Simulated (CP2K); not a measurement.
# PF3 (phosphorus trifluoride) at revPBE-D3(BJ)/TZV2P-MOLOPT-PBE-GTH (core potential)

Aim: the energy change on altering one bond length of PF3 (phosphorus trifluoride) at revPBE-D3(BJ)/TZV2P-MOLOPT-PBE-GTH (core potential), from 2 runs. 

Program for the calculation: CP2K 2026.2.

**Measured values to compare with.**

NIST CCCBDB quotes, for the gas: dipole moment 1.03 D.

The results are compared with them further down.

### 1 The system as given

PF3: 4 atoms, total charge 0, spin state singlet. As SMILES, `FP(F)F`. Geometry: relaxed at PBE0-D4/def2-TZVP.

Bond lengths: F1–P2 1.572 Å, P2–F3 1.572 Å, P2–F4 1.572 Å. Angles: F1–P2–F3 97.6°, F1–P2–F4 97.6°, F3–P2–F4 97.6°.

### 2 The energy at revPBE-D3(BJ)/TZV2P-MOLOPT-PBE-GTH (core potential)

molecule.xyz

```xyz
4

F      0.834400    -0.663200     0.874500
P     -0.297500     0.314600     0.392300
F     -1.061900    -0.696500    -0.536900
F      0.525000     1.045200    -0.730000
```

molecule.inp

```
&GLOBAL
  PROJECT molecule
  RUN_TYPE ENERGY
  PRINT_LEVEL MEDIUM
&END GLOBAL

&FORCE_EVAL
  METHOD QUICKSTEP
  &DFT
    BASIS_SET_FILE_NAME BASIS_MOLOPT_UZH
    POTENTIAL_FILE_NAME POTENTIAL_UZH
    &QS
      METHOD GPW
      EPS_DEFAULT 1.0E-10
    &END QS
    &MGRID
      CUTOFF 400
      REL_CUTOFF 50
      NGRIDS 4
    &END MGRID
    &POISSON
      PERIODIC NONE
      POISSON_SOLVER WAVELET
    &END POISSON
    # SCF settings
    &SCF
      SCF_GUESS ATOMIC
      EPS_SCF 1.0E-06
      MAX_SCF 50
      &OT
        MINIMIZER DIIS
        PRECONDITIONER FULL_ALL
      &END OT
      &OUTER_SCF
        EPS_SCF 1.0E-06
        MAX_SCF 5
      &END OUTER_SCF
    &END SCF
    &XC
      &XC_FUNCTIONAL
        &PBE
          PARAMETRIZATION REVPBE
        &END PBE
      &END XC_FUNCTIONAL
      &VDW_POTENTIAL
        POTENTIAL_TYPE PAIR_POTENTIAL
        &PAIR_POTENTIAL
          TYPE DFTD3(BJ)
          PARAMETER_FILE_NAME dftd3.dat
          REFERENCE_FUNCTIONAL revPBE
          R_CUTOFF 15
        &END PAIR_POTENTIAL
      &END VDW_POTENTIAL
    &END XC
    # extra output
    &PRINT
      &MOMENTS
        PERIODIC F
        REFERENCE COM
        MAX_MOMENT 1
      &END MOMENTS
      &MO_CUBES
        NLUMO 5
        NHOMO -1
        WRITE_CUBE F
      &END MO_CUBES
      &HIRSHFELD OFF
      &END HIRSHFELD
    &END PRINT
  &END DFT
  &SUBSYS
    &CELL
      ABC 11.9 11.9 11.9
      PERIODIC NONE
    &END CELL
    &TOPOLOGY
      COORD_FILE_NAME molecule.xyz
      COORD_FILE_FORMAT XYZ
      &CENTER_COORDINATES
      &END CENTER_COORDINATES
    &END TOPOLOGY
    &KIND F
      BASIS_SET TZV2P-MOLOPT-PBE-GTH-q7
      POTENTIAL GTH-PBE-q7
    &END KIND
    &KIND P
      BASIS_SET TZV2P-MOLOPT-PBE-GTH-q5
      POTENTIAL GTH-PBE-q5
    &END KIND
  &END SUBSYS
&END FORCE_EVAL
```

On the command line:

```bash
OMP_NUM_THREADS=1 cp2k.psmp -i molecule.inp -o molecule.out
```

Output:

```text
CP2K| version string:                                       CP2K version 2026.2
[...]
 GLOBAL| Method name                                                        CP2K
[...]
 GLOBAL| Run type                                                         ENERGY
[...]
 DFT| Spin restricted Kohn-Sham (RKS) calculation                            RKS
 DFT| Multiplicity                                                             1
[...]
 DFT| Charge                                                                   0
[...]
 FUNCTIONAL| PBE:
[...]
 QS| Method:                                                                 GPW
[...]
 QS| Density cutoff [a.u.]:                                                200.0
[...]
 QS| Relative density cutoff [a.u.]:                                        25.0
[...]
                             - Atoms:                                          4
[...]
                             - Spherical basis functions:                    116
[...]
 Number of electrons:                                                         26
[...]
     1 OT DIIS     0.15E+00    2.5     0.16672457       -77.0759032749 -7.71E+01
[...]
    44 OT DIIS     0.15E+00    2.1     0.00000081       -79.5018826729 -1.30E-10
  *** SCF run converged in    44 steps ***
[...]
  Overlap energy of the core charge distribution:               0.00000002305969
  Self energy of the core charge distribution:               -209.45586658676342
  Core Hamiltonian energy:                                     58.24092895681898
  Hartree energy:                                              87.55115539419045
  Exchange-correlation energy:                                -15.83343938469936
  Dispersion energy:                                           -0.00466107555614
  Total energy:                                               -79.50188267294980
[...]
                     Mulliken Population Analysis
 #  Atom  Element  Kind  Atomic population                           Net charge
       1     F        1          7.239771                             -0.239771
       2     P        2          4.280705                              0.719295
       3     F        1          7.239825                             -0.239825
       4     F        1          7.239698                             -0.239698
 # Total charge                             26.000000                 -0.000000
[...]
  Dipole moment [Debye]
    X= -0.4357033E+00 Y=  0.4597572E+00 Z=  0.5732713E+00  Total=      0.8543150
[...]
 WARNING : did not converge in ot_eigensolver
 number of iterations          299  exceeded maximum
 current gradient / target gradient   1.1620266531838967E-004  /    1.0000000000000001E-005
[...]
 HOMO - LUMO gap [eV] :    6.624558
 ENERGY| Total FORCE_EVAL ( QS ) energy [hartree]            -79.501882672949804
[...]
```

Wall time 97 s (1 thread of Arm Neoverse V2, shared host); peak memory 1.1 GiB.

### 3 The distorted shape, same level

molecule.inp

```
&GLOBAL
 PROJECT molecule
 RUN_TYPE ENERGY
 PRINT_LEVEL MEDIUM
&END GLOBAL

&FORCE_EVAL
 METHOD QUICKSTEP
 &DFT
  BASIS_SET_FILE_NAME BASIS_MOLOPT_UZH
  POTENTIAL_FILE_NAME POTENTIAL_UZH
  &QS
   METHOD GPW
   EPS_DEFAULT 1.0E-10
  &END QS
  &MGRID
   CUTOFF 400
   REL_CUTOFF 50
   NGRIDS 4
  &END MGRID
  &POISSON
   PERIODIC NONE
   POISSON_SOLVER WAVELET
  &END POISSON
  &SCF
   SCF_GUESS ATOMIC
   EPS_SCF 1.0E-06
   MAX_SCF 80
   ADDED_MOS 3
   &DIAGONALIZATION
    ALGORITHM STANDARD
   &END DIAGONALIZATION
   &MIXING
    METHOD PULAY_MIXING
    ALPHA 0.2
    NBUFFER 8
   &END MIXING
  &END SCF
  &XC
   &XC_FUNCTIONAL
    &PBE
     PARAMETRIZATION REVPBE
    &END PBE
   &END XC_FUNCTIONAL
   &VDW_POTENTIAL
    POTENTIAL_TYPE PAIR_POTENTIAL
    &PAIR_POTENTIAL
     TYPE DFTD3(BJ)
     PARAMETER_FILE_NAME dftd3.dat
     REFERENCE_FUNCTIONAL revPBE
     R_CUTOFF 15
    &END PAIR_POTENTIAL
   &END VDW_POTENTIAL
  &END XC
  &PRINT
   &MOMENTS
    PERIODIC F
    REFERENCE COM
    MAX_MOMENT 1
   &END MOMENTS
   &MO ON
    ENERGIES T
    OCCUPATION_NUMBERS T
    NDIGITS 6
    &EACH
     QS_SCF 0
    &END EACH
    ADD_LAST NUMERIC
   &END MO
   &HIRSHFELD OFF
   &END HIRSHFELD
  &END PRINT
 &END DFT
 &SUBSYS
  &CELL
   ABC 12.2 12.2 12.2
   PERIODIC NONE
  &END CELL
  &COORD
   SCALED T
   F    0.57354213   0.41637627   0.58875738
   P    0.48076344   0.49652381   0.54923279
   F    0.41810770   0.41364676   0.47306885
   F    0.58189230   0.58635324   0.41124262
  &END COORD
  &KIND F
   BASIS_SET TZV2P-MOLOPT-PBE-GTH-q7
   POTENTIAL GTH-PBE-q7
  &END KIND
  &KIND P
   BASIS_SET TZV2P-MOLOPT-PBE-GTH-q5
   POTENTIAL GTH-PBE-q5
  &END KIND
 &END SUBSYS
&END FORCE_EVAL
```

On the command line:

```bash
OMP_NUM_THREADS=1 cp2k.psmp molecule.inp > molecule.out
```

Output:

```text
CP2K| version string:                                       CP2K version 2026.2
[...]
 GLOBAL| Method name                                                        CP2K
[...]
 GLOBAL| Run type                                                         ENERGY
[...]
 DFT| Spin restricted Kohn-Sham (RKS) calculation                            RKS
 DFT| Multiplicity                                                             1
[...]
 DFT| Charge                                                                   0
[...]
 FUNCTIONAL| PBE:
[...]
 QS| Method:                                                                 GPW
[...]
 QS| Density cutoff [a.u.]:                                                200.0
[...]
 QS| Relative density cutoff [a.u.]:                                        25.0
[...]
                             - Atoms:                                          4
[...]
                             - Spherical basis functions:                    116
[...]
 Number of electrons:                                                         26
[...]
     1 NoMix/Diag. 0.20E+00    2.8     0.49193952       -79.3245060522 -7.93E+01
[...]
    19 Pulay/Diag. 0.20E+00    3.0     0.00000079       -79.4131690056 -7.36E-06
  *** SCF run converged in    19 steps ***
[...]
  Overlap energy of the core charge distribution:               0.00000001536957
  Self energy of the core charge distribution:               -209.45586658676342
  Core Hamiltonian energy:                                     57.66541128215162
  Hartree energy:                                              88.03256659251043
  Exchange-correlation energy:                                -15.65071210249542
  Dispersion energy:                                           -0.00456820633865
  Total energy:                                               -79.41316900556586
[...]
                     Mulliken Population Analysis
 #  Atom  Element  Kind  Atomic population                           Net charge
       1     F        1          7.185105                             -0.185105
       2     P        2          4.117162                              0.882838
       3     F        1          7.184879                             -0.184879
       4     F        1          7.512853                             -0.512853
 # Total charge                             26.000000                 -0.000000
[...]
  Dipole moment [Debye]
    X= -0.2444321E+01 Y= -0.1514888E+01 Z=  0.3323490E+01  Total=      4.3949036
 ENERGY| Total FORCE_EVAL ( QS ) energy [hartree]            -79.413169005565862
[...]
```

Run time: 51 s. Hardware: 1 thread of Arm Neoverse V2, shared host; peak memory 2.1 GiB.

### 4 Summary of results

Level: revPBE-D3(BJ)/TZV2P-MOLOPT-PBE-GTH (core potential).

| quantity | value |
| --- | --- |
| first shape: total energy | -79.50188 Eh |
| first shape: dipole moment | 0.85 D |
| first shape: HOMO energy | -7.78 eV |
| first shape: LUMO energy | -1.15 eV |
| first shape: HOMO–LUMO gap | 6.62 eV |
| first shape: dispersion energy | -12.24 kJ/mol |
| distorted shape: total energy | -79.41317 Eh |
| distorted shape: dipole moment | 4.39 D |
| distorted shape: HOMO energy | -7.22 eV |
| distorted shape: LUMO energy | -4.49 eV |
| distorted shape: HOMO–LUMO gap | 2.73 eV |
| distorted shape: dispersion energy | -11.99 kJ/mol |
| energy change with the P2–F4 bond stretched from 1.572 to 2.357 Å | 2.414 eV |

With the P2–F4 bond stretched from 1.572 to 2.357 Å the energy rises by 2.41 eV (233 kJ/mol). The first shape isn't relaxed at this level, so the change isn't measured from a minimum. A restricted reference can't describe the breaking bond well at this length. The measured dipole moment is 1.03 D (NIST CCCBDB); the computed value is 0.18 D (17 %) too low.
